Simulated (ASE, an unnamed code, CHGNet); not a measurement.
How well does each level of theory give the vacancy formation energy of fcc Ag?

Reference value: 1.21 ± 0.1 eV (measured, midpoint of the printed range, monovacancy, our sources range from 1.06 to 1.21; as tabulated in Mehl and Papaconstantopoulos (1996), arXiv:mtrl-th/9602003).

Task: What do EMT, CHGNet 0.3.0, PBE, r²SCAN give, and how far is each from the reference?

Result: 
| level (code) | value (eV) | difference (eV) |
|---|---|---|
| EMT (ASE) | 0.85 | -0.36 |
| CHGNet 0.3.0 | 0.50 | -0.71 |
| PBE (unnamed code) | 0.79 | -0.42 |
| r²SCAN (unnamed code) | 0.85 | -0.36 |

The levels aren't ranked against this reference (sources at odds).

Sites in the supercell: EMT 108, CHGNet 0.3.0 108, PBE 256, r²SCAN 256. Each level is taken at its own relaxed cell. The unnamed code's density-functional and Hartree–Fock values are scalar-relativistic unless marked +SOC, with PAW data made under PBE.

Empirical potentials (EMT) are fitted to chosen data: where that held the value shown, agreement is built in, and what lay outside the fit can be far off. Machine-learned potentials (CHGNet 0.3.0) are trained on DFT data: a solid inside that data is no test of them.

Differences are worked out from the printed values.

The unnamed code is a first-principles code.
